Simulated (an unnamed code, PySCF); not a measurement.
Ladder of methods for the lattice parameter a of rock-salt LiF

Reference value: 3.972 Å (measured, static lattice: zero-point anharmonic expansion removed, our sources range from 3.964 to 3.974; as tabulated in Mejia-Rodriguez and Trickey (2018), arXiv:1807.09216).

Q: Which of these levels comes closest to the reference?
A) PBE (unnamed code)
B) MP2 (PySCF)
C) r²SCAN+rVV10 (unnamed code)
D) B3LYP (VWN-RPA form) (unnamed code)

A: C, r²SCAN+rVV10 (unnamed code)

```csv
level (code),value (Å),error (%)
PBE (unnamed code),4.068,+2.42
r²SCAN+rVV10 (unnamed code),3.974,+0.05
B3LYP (VWN-RPA form) (unnamed code),4.024,+1.31
MP2 (PySCF),4.033 ± 0.02,+1.54
```

Closest of the ranked levels: r²SCAN+rVV10 (+0.05 %). Among them PBE (+2.42 %) misses by most. Of the ranked levels only r²SCAN+rVV10 lands within 0.5 %.

A ± on a computed value is a rough bar: the spread of its extrapolation, a floor set from checks against published values, or a statistical error. The MP2 value leaves the Li 1s shell out of the correlation, which tends to make the lattice parameter too long, so its error isn't that of MP2 alone. Cutoffs and k meshes differ between the levels. The unnamed code's density-functional and Hartree–Fock values are scalar-relativistic unless marked +SOC, with PAW data made under PBE.

Differences are worked out from the printed values.
